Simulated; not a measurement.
**CH₄Si (triplet): the correlation ladder, cc-pVDZ**

Aim: climb from Hartree-Fock through coupled cluster and multireference methods for CH₄Si (triplet) at one geometry and basis, and see what each rung misses.

Program: an electronic-structure code, Gaussian basis. Level of theory: cc-pVDZ, core rule «outside noble gas», up to 6 orbitals frozen. These are calculated values, not measurements.

The runs, in order: UHF; CCSD(T) on ROHF; CCSD(T) on UHF; BCCD(T) on ROHF; CISD as a restricted active space (open shells left free, so some higher excitations enter); CCSDT(Q) on ROHF; CCSDT(Q) on UHF; CASSCF and NEVPT2, 10 electrons in 10 orbitals.

17 further runs of the same task are left out: 4 that didn't finish, 13 set aside as unsound or not needed. Runs told in other sessions of the task aren't counted.

## (1) What is computed

The geometry is a PBE0/def2-TZVP stationary point (not a proven minimum).

6 atoms, charge 0, spin multiplicity 3.

Atoms are counted from 1 here; the program's logs count them from 0.

Bond lengths: Si1–C2 1.885 Å, Si1–H3 1.491 Å, C2–H4 1.091 Å, C2–H5 1.093 Å, C2–H6 1.093 Å. Angles: C2–Si1–H3 119.0°, Si1–C2–H4 109.8°, Si1–C2–H5 110.6°, Si1–C2–H6 110.6°, H4–C2–H5 108.2°, H4–C2–H6 108.2°, H5–C2–H6 109.3°.

In the tables R marks a restricted open-shell determinant and U an unrestricted one; 'frontier' is the active space of 10 electrons in 10 orbitals; energies count from the table's Hartree-Fock row.

## (2) UHF

File in.yaml:

```yaml
crystal:
  periodic: [false, false, false]
  atoms:
    - {symbol: Si, position_ang: [0.000000, -0.086402, 0.646481]}
    - {symbol: C, position_ang: [0.000000, 0.079187, -1.230736]}
    - {symbol: H, position_ang: [0.000000, 1.148798, 1.480897]}
    - {symbol: H, position_ang: [0.000000, -0.911108, -1.689492]}
    - {symbol: H, position_ang: [0.890815, 0.613122, -1.569773]}
    - {symbol: H, position_ang: [-0.890815, 0.613122, -1.569773]}
basis:
  gaussian: {orbitals: cc-pVDZ}
magnetization: {spin_polarized: true, initial_magnetization: 2}
hamiltonian: {xc: hf}
output: {orbitals: {seedname: orbitals}}
```

Launch:

```bash
$ dft run in.yaml --threads 1 --pin off --events-out ev --progress --plain --max-ram 2393MiB
```

The log of the run:

```text
Functional definition: HF
  name "HF"
  cite "Fock, Z. Phys. 61, 126 (1930) doi:10.1007/BF01340294"
  parent pbe
  exchange = exact_x
  correlation = 0
487 factors; integrals over basis functions are off by at most 1.3e-3 eV
mean field evaluation 1: about -8952.3492 eV, gradient 1.4e1 eV
mean field evaluation 2: about -8952.3893 eV, gradient 1.4e1 eV
mean field evaluation 4: about -8953.9831 eV, gradient 2.1e0 eV
mean field evaluation 8: about -8954.0573 eV, gradient 3.4e-3 eV
mean field -8954.05733214 eV, -329.0555376780 hartree, gradient 8.3e-5 eV, S^2 2.004977; 0 other end points of the search recorded, 0 dependent functions left out
reference -8954.05733214 eV, -329.0555376780 hartree; 13, 11 occupied and 39, 41 virtual orbitals, 487 factors
Total energy: -8954.05733214 eV, -329.0555376780 hartree
```

Wall time 0.39 s (1 thread of AMD EPYC 7B13, shared host).

From the report: ⟨S²⟩ of the determinant 2.005 (pure triplet: 2.00).

## (3) CCSD(T) on ROHF

in.yaml: that of step 2 with these lines changed.

```diff
@@ -11,4 +11,4 @@
   gaussian: {orbitals: cc-pVDZ}
-magnetization: {spin_polarized: true, initial_magnetization: 2}
-hamiltonian: {xc: hf}
-output: {orbitals: {seedname: orbitals}}
+magnetization: {spin_polarized: false, initial_magnetization: 2}
+correlation: {method: ccsd_t, electrons: outside_noble_gas}
+output: {forces: true}
```

Same command.

The log of the run, shortened:

```text
Functional definition: HF
  name "HF"
  cite "Fock, Z. Phys. 61, 126 (1930) doi:10.1007/BF01340294"
  parent pbe
[...]
487 factors; integrals over basis functions are off by at most 1.3e-3 eV
[...]
mean field -8954.01167920 eV, -329.0538599636 hartree, gradient 2.3e-6 eV, S^2 2.000000; 0 other end points of the search recorded, 0 dependent functions left out
6 core orbitals not correlated: weight in the atoms' cores, before any rotation towards them, 1.000 or more for the frozen orbitals, at most 0.000 for the correlated occupied ones
reference -8954.01167920 eV, -329.0538599636 hartree; 7, 5 occupied and 39, 41 virtual orbitals, 487 factors
second order -5.87338749 eV of doubles, -0.03002832 eV of singles
cycle   1  -6.56297895 eV  change   -6.6e-1 eV  update   6.1e-2
[...]
cycle  11  -6.83047704 eV  change    1.9e-8 eV  update   2.2e-6
perturbative correction -0.17963157 eV, -0.0066013383 hartree
[...]
Total energy: -8961.02178781 eV, -329.3114767032 hartree
Atom 0 at     0.000000    -0.086402     0.646481 Å, force     0.000000    -0.165755     0.532481 eV/Å
Atom 1 at     0.000000     0.079187    -1.230736 Å, force    -0.000000     0.028062    -0.069910 eV/Å
Atom 2 at     0.000000     1.148798     1.480897 Å, force    -0.000000     0.106651     0.071969 eV/Å
Atom 3 at     0.000000    -0.911108    -1.689492 Å, force     0.000000    -0.456517    -0.209137 eV/Å
Atom 4 at     0.890815     0.613122    -1.569773 Å, force     0.389958     0.243779    -0.162702 eV/Å
Atom 5 at    -0.890815     0.613122    -1.569773 Å, force    -0.389958     0.243779    -0.162702 eV/Å
Dipole moment:     0.000000    -0.001832    -0.190466 e Å
```

Wall time 5.5 s (1 thread of AMD EPYC 7B13, shared host).

From the report: correlation -7.0101 eV; T1 0.016; largest double amplitude 0.03.

## (4) CCSD(T) on UHF

in.yaml: that of step 3 with these lines changed.

```diff
@@ -11,3 +11,3 @@
   gaussian: {orbitals: cc-pVDZ}
-magnetization: {spin_polarized: false, initial_magnetization: 2}
+magnetization: {spin_polarized: true, initial_magnetization: 2}
 correlation: {method: ccsd_t, electrons: outside_noble_gas}
```

The command is unchanged.

The log of the run, shortened:

```text
Functional definition: HF
  name "HF"
  cite "Fock, Z. Phys. 61, 126 (1930) doi:10.1007/BF01340294"
  parent pbe
[...]
487 factors; integrals over basis functions are off by at most 1.3e-3 eV
[...]
mean field -8954.05733214 eV, -329.0555376780 hartree, gradient 3.0e-6 eV, S^2 2.004977; 0 other end points of the search recorded, 0 dependent functions left out
6 core orbitals not correlated: weight in the atoms' cores, before any rotation towards them, 1.000 or more for the frozen orbitals, at most 0.000 for the correlated occupied ones
reference -8954.05733214 eV, -329.0555376780 hartree; 7, 5 occupied and 39, 41 virtual orbitals, 487 factors
second order -5.86185884 eV of doubles, -0.00000000 eV of singles
cycle   1  -6.51768663 eV  change   -6.6e-1 eV  update   6.1e-2
[...]
cycle  11  -6.78566466 eV  change    5.7e-8 eV  update   2.5e-6
perturbative correction -0.17914898 eV, -0.0065836036 hartree
[...]
Total energy: -8961.02214578 eV, -329.3114898585 hartree
Atom 0 at     0.000000    -0.086402     0.646481 Å, force    -0.000000    -0.165455     0.532475 eV/Å
Atom 1 at     0.000000     0.079187    -1.230736 Å, force     0.000000     0.028073    -0.069709 eV/Å
Atom 2 at     0.000000     1.148798     1.480897 Å, force     0.000000     0.106365     0.071884 eV/Å
Atom 3 at     0.000000    -0.911108    -1.689492 Å, force    -0.000000    -0.456547    -0.209104 eV/Å
Atom 4 at     0.890815     0.613122    -1.569773 Å, force     0.389906     0.243782    -0.162773 eV/Å
Atom 5 at    -0.890815     0.613122    -1.569773 Å, force    -0.389906     0.243782    -0.162773 eV/Å
Dipole moment:     0.000000    -0.001861    -0.190435 e Å
```

Run time: 4.6 s. Hardware: 1 thread of AMD EPYC 7B13, shared host.

From the report: ⟨S²⟩ of the determinant 2.005 (pure triplet: 2.00); correlation -6.9648 eV; T1 0.012; largest double amplitude 0.03.

## (5) BCCD(T) on ROHF

in.yaml: that of step 4 with these lines changed.

```diff
@@ -11,4 +11,3 @@
   gaussian: {orbitals: cc-pVDZ}
-magnetization: {spin_polarized: true, initial_magnetization: 2}
-correlation: {method: ccsd_t, electrons: outside_noble_gas}
-output: {forces: true}
+magnetization: {spin_polarized: false, initial_magnetization: 2}
+correlation: {method: bccd_t, electrons: outside_noble_gas}
```

The command is unchanged.

The log of the run, shortened:

```text
Functional definition: HF
  name "HF"
  cite "Fock, Z. Phys. 61, 126 (1930) doi:10.1007/BF01340294"
  parent pbe
[...]
487 factors; integrals over basis functions are off by at most 1.3e-3 eV
[...]
mean field -8954.01167920 eV, -329.0538599636 hartree, gradient 2.3e-6 eV, S^2 2.000000; 0 other end points of the search recorded, 0 dependent functions left out
6 core orbitals not correlated: weight in the atoms' cores, before any rotation towards them, 1.000 or more for the frozen orbitals, at most 0.000 for the correlated occupied ones
reference -8954.01167920 eV, -329.0538599636 hartree; 7, 5 occupied and 39, 41 virtual orbitals, 487 factors
second order -5.87338749 eV of doubles, -0.03002832 eV of singles
cycle   1  -6.57590614 eV  change   -6.7e-1 eV  update   6.1e-2
[...]
cycle  10  -6.82432647 eV  change   -2.1e-6 eV  update   6.6e-6
perturbative correction -0.18620494 eV, -0.0068429054 hartree
Total energy: -8961.02221062 eV, -329.3114922412 hartree
```

Wall time 2 s (1 thread of AMD EPYC 7B13, shared host).

From the report: correlation -7.0105 eV; largest double amplitude 0.03.

## (6) CISD as a restricted active space (open shells left free, so some higher excitations enter)

in.yaml: that of step 5 with these lines changed.

```diff
@@ -12,2 +12,2 @@
 magnetization: {spin_polarized: false, initial_magnetization: 2}
-correlation: {method: bccd_t, electrons: outside_noble_gas}
+correlation: {active_space: {ras: {orbitals: [5, 2, 39], electrons: 12, max_holes: 2, max_particles: 2}, fixed_orbitals: true}}
```

Same command.

The log of the run:

```text
Functional definition: HF
  name "HF"
  cite "Fock, Z. Phys. 61, 126 (1930) doi:10.1007/BF01340294"
  parent pbe
  exchange = exact_x
  correlation = 0
487 factors; integrals over basis functions are off by at most 1.3e-3 eV
mean field evaluation 1: about -8952.3654 eV, gradient 1.9e1 eV
mean field evaluation 2: about -8952.4038 eV, gradient 1.9e1 eV
mean field evaluation 4: about -8953.9694 eV, gradient 2.4e0 eV
mean field evaluation 8: about -8954.0117 eV, gradient 1.4e-3 eV
mean field -8954.01167920 eV, -329.0538599636 hartree, gradient 2.3e-6 eV, S^2 2.000000; 0 other end points of the search recorded, 0 dependent functions left out
reference -8954.01167920 eV, -329.0538599636 hartree; 13, 11 occupied and 39, 41 virtual orbitals, 487 factors
state -8960.32970584 eV, -329.2860431602 hartree
Total energy: -8960.32970584 eV, -329.2860431602 hartree
```

Wall time 5.5 s (1 thread of AMD EPYC 7B13, shared host).

From the report: 167,486 determinants.

## (7) CCSDT(Q) on ROHF

in.yaml: that of step 6 with these lines changed.

```diff
@@ -12,2 +12,2 @@
 magnetization: {spin_polarized: false, initial_magnetization: 2}
-correlation: {active_space: {ras: {orbitals: [5, 2, 39], electrons: 12, max_holes: 2, max_particles: 2}, fixed_orbitals: true}}
+correlation: {method: ccsdt_q, electrons: outside_noble_gas}
```

Same command.

The log of the run, shortened:

```text
Functional definition: HF
  name "HF"
  cite "Fock, Z. Phys. 61, 126 (1930) doi:10.1007/BF01340294"
  parent pbe
[...]
1006 factors; integrals over basis functions are off by at most 1.7e-7 eV
[...]
mean field -8954.01172881 eV, -329.0538617866 hartree, gradient 2.3e-6 eV, S^2 2.000000; 0 other end points of the search recorded, 0 dependent functions left out
6 core orbitals not correlated: weight in the atoms' cores, before any rotation towards them, 1.000 or more for the frozen orbitals, at most 0.000 for the correlated occupied ones
reference -8954.01172881 eV, -329.0538617866 hartree; 7, 5 occupied and 39, 41 virtual orbitals, 1006 factors
second order -5.87340861 eV of doubles, -0.03002841 eV of singles
cycle   1  -6.56295714 eV  change   -6.6e-1 eV  update   7.0e-2
[...]
cycle  14  -7.03395711 eV  change   -1.1e-6 eV  update   6.5e-7
perturbative correction -0.00885874 eV, -0.0003255525 hartree
Total energy: -8961.05454466 eV, -329.3126804952 hartree
```

Run time: 47 s. Hardware: 1 thread of AMD EPYC 7B13, shared host; peak memory 0.73 GiB.

From the report: correlation -7.0428 eV; T1 0.016; largest double amplitude 0.04.

## (8) CCSDT(Q) on UHF

in.yaml: that of step 7 with these lines changed.

```diff
@@ -11,3 +11,3 @@
   gaussian: {orbitals: cc-pVDZ}
-magnetization: {spin_polarized: false, initial_magnetization: 2}
+magnetization: {spin_polarized: true, initial_magnetization: 2}
 correlation: {method: ccsdt_q, electrons: outside_noble_gas}
```

Launched as before.

The log of the run, shortened:

```text
Functional definition: HF
  name "HF"
  cite "Fock, Z. Phys. 61, 126 (1930) doi:10.1007/BF01340294"
  parent pbe
[...]
1006 factors; integrals over basis functions are off by at most 1.7e-7 eV
[...]
mean field -8954.05738185 eV, -329.0555395049 hartree, gradient 3.0e-6 eV, S^2 2.004977; 0 other end points of the search recorded, 0 dependent functions left out
6 core orbitals not correlated: weight in the atoms' cores, before any rotation towards them, 1.000 or more for the frozen orbitals, at most 0.000 for the correlated occupied ones
reference -8954.05738185 eV, -329.0555395049 hartree; 7, 5 occupied and 39, 41 virtual orbitals, 1006 factors
second order -5.86187972 eV of doubles, -0.00000000 eV of singles
cycle   1  -6.51766435 eV  change   -6.6e-1 eV  update   7.0e-2
[...]
cycle  14  -6.98861038 eV  change   -9.8e-7 eV  update   5.8e-7
perturbative correction -0.00908238 eV, -0.0003337711 hartree
Total energy: -8961.05507461 eV, -329.3126999706 hartree
```

Wall time 40 s (1 thread of AMD EPYC 7B13, shared host); peak memory 0.58 GiB.

From the report: ⟨S²⟩ of the determinant 2.005 (pure triplet: 2.00); correlation -6.9977 eV; T1 0.013; largest double amplitude 0.04.

## (9) CASSCF and NEVPT2, 10 electrons in 10 orbitals

in.yaml: that of step 8 with these lines changed.

```diff
@@ -11,3 +11,3 @@
   gaussian: {orbitals: cc-pVDZ}
-magnetization: {spin_polarized: true, initial_magnetization: 2}
-correlation: {method: ccsdt_q, electrons: outside_noble_gas}
+magnetization: {spin_polarized: false, initial_magnetization: 2}
+correlation: {method: sc_nevpt2, electrons: outside_noble_gas, active_space: {window: {electrons: 10, orbitals: 10}}}
```

The command is unchanged.

The log of the run:

```text
Functional definition: HF
  name "HF"
  cite "Fock, Z. Phys. 61, 126 (1930) doi:10.1007/BF01340294"
  parent pbe
  exchange = exact_x
  correlation = 0
487 factors; integrals over basis functions are off by at most 1.3e-3 eV
mean field evaluation 1: about -8952.3654 eV, gradient 1.9e1 eV
mean field evaluation 2: about -8952.4038 eV, gradient 1.9e1 eV
mean field evaluation 4: about -8953.9694 eV, gradient 2.4e0 eV
mean field evaluation 8: about -8954.0117 eV, gradient 1.4e-3 eV
mean field -8954.01167920 eV, -329.0538599636 hartree, gradient 2.3e-6 eV, S^2 2.000000; 0 other end points of the search recorded, 0 dependent functions left out
reference -8954.01167920 eV, -329.0538599636 hartree; 13, 11 occupied and 39, 41 virtual orbitals, 487 factors
state -8956.28755493 eV, -329.1374968539 hartree
state -8956.28755493 eV, -329.1374968539 hartree; corrected -8959.80302354 eV, -329.2666879424 hartree
Total energy: -8959.80302354 eV, -329.2666879424 hartree
```

It took 9.5 s on 1 thread of AMD EPYC 7B13, shared host.

From the report: 31,752 determinants; active occupations 1.98, 1.98, 1.98, 1.98, 1.00, 1.00, 0.02, 0.02, 0.02, 0.02.

## (10) The ladder

The yardstick is UCCSDT(Q), where the cluster series has nearly closed. Rows without a time are mean-field rows or come out of runs for another level: lower rungs of the coupled-cluster runs, CASSCF and MRCISD of the multireference runs, or the Hartree-Fock search. The times of RCCSD(T), UCCSD(T) include forces.

```tsv
method	energy from the lowest ROHF (meV)	from UCCSDT(Q) (meV)	time
ROHF	0.0	+7043.4	
UHF	-45.7	+6997.7	
RMP2	-5903.4	+1140.0	
UMP2	-5907.5	+1135.9	
CISD	-6318.0	+725.4	5.5 s
RCCSD	-6830.5	+212.9	
UCCSD	-6831.3	+212.1	
RCCSD(T)	-7010.1	+33.3	5.5 s
UCCSD(T)	-7010.5	+32.9	4.6 s
BCCD(T)	-7010.5	+32.9	2 s
RCCSDT	-7034.0	+9.4	
UCCSDT	-7034.3	+9.1	
RCCSDT(Q)	-7042.9	+0.5	47 s
UCCSDT(Q)	-7043.4	0	40 s
CASSCF frontier	-2275.9	+4767.5	
NEVPT2 frontier	-5791.3	+1252.1	9.5 s
```

Among the levels timed on like hardware and quicker than the yardstick, those that no quicker one beats, quickest first: BCCD(T) (2 s, +32.9 meV).

With the free atoms at the same levels and basis (separate runs), the atomisation energy is 17.398 eV at UCCSDT(Q), 17.387 eV at RCCSD(T), 17.386 eV at UCCSD(T), 14.365 eV at ROHF.

## (11) Outcome

| quantity | value |
| --- | --- |
| UCCSDT(Q) from the ROHF energy | -7.0434 eV |
| RMP2 from UCCSDT(Q) | +1140.0 meV |
| UMP2 from UCCSDT(Q) | +1135.9 meV |
| RCCSD from UCCSDT(Q) | +212.9 meV |
| RCCSD(T) from UCCSDT(Q) | +33.3 meV |
| UCCSD(T) from UCCSDT(Q) | +32.9 meV |
| RCCSDT(Q) from UCCSDT(Q) | +0.5 meV |
| NEVPT2 frontier from UCCSDT(Q) | +1252.1 meV |
| levels within 1 kcal/mol (43 meV) | RCCSD(T), UCCSD(T), BCCD(T), RCCSDT, UCCSDT, RCCSDT(Q) |
| T1 diagnostic | 0.016 |

What this shows: RCCSD(T) lands +33.3 meV from the yardstick (0.5 % of the correlation energy). These misses are within one basis, not against nature; the frozen cores of restricted and unrestricted runs differ, which can shift their rows.

With open shells the CI space here admits some higher excitations, so it is larger than plain CISD.

For cost: BCCD(T) gets within 32.9 meV in 2 s, where UCCSDT(Q) took 40 s.
